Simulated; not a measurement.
Energy ranking of SbRh structures

These are results of DFT PBE, scalar-relativistic, plane waves, PAW, not measurements. Settings: cutoff 420 eV, Γ-centred meshes no coarser than 0.19 Å⁻¹ for metals and 0.3 Å⁻¹ for insulators (2π included), Gaussian smearing.

Temperature and zero-point effects are left out. Only the structures computed here compete, so a lower one can exist. The k mesh leaves about 4 meV/atom of noise in metals. Spin–orbit coupling is left out. No run is spin-polarised.

```csv
#,started from,space group,atoms,V (Å³/atom),ΔE (meV/atom),gap on mesh (eV),rattle test
1,database cell,Pnma (No. 62),8,19.0,0,0.00,-
2,a rattled cell,P4/nmm (No. 129),4,18.7,116,0.00,-
3,AuCd (B19) type,Pmma (No. 51),4,18.8,331,0.00,-
4,rock salt type,Fm-3m (No. 225),2,19.9,381,0.00,falls lower
```

The lowest structure: Space group Pnma (No. 62), orthorhombic, a = 6.037 Å, b = 3.921 Å, c = 6.424 Å. Sb has 6 Rh at 2.62–2.80 Å (next Sb at 3.30 Å); Rh has 6 Sb at 2.62–2.80 Å and 4 Rh at 3.10–3.18 Å. Its energy against the elements is -0.47 eV/atom. Formation energies are uncorrected and refer to the lowest elemental structures computed at the same level.

Space group Pnma (No. 62). a = 6.037 Å, b = 3.921 Å, c = 6.424 Å, α = 90.00°, β = 90.00°, γ = 90.00°
```csv
atom,site,symmetry,x,y,z
Sb,4c,.m.,0.8032,0.7500,0.5918
Rh,4c,.m.,0.9940,0.7500,0.1946
```

The second: Space group P4/nmm (No. 129), tetragonal, a = 3.710 Å, c = 5.436 Å. Sb has 6 Rh at 2.64–2.79 Å (next Sb at 3.32 Å); around Rh lie 6 Sb at 2.64–2.79 Å (next Rh at 3.23 Å).

Run times: 8 of the runs behind this took 2.7 s to 9.8 min of wall time each (median 24 s), on 1 to 4 threads of various Arm Neoverse and Intel Xeon processors (where recorded). Launch command of the longest: `dft run input.yaml --threads 1 --pin off --max-ram 2560MiB --backend cpu --events-out ev --progress --plain --runs-dir out`. Some hosts were shared, and the program was a development build.
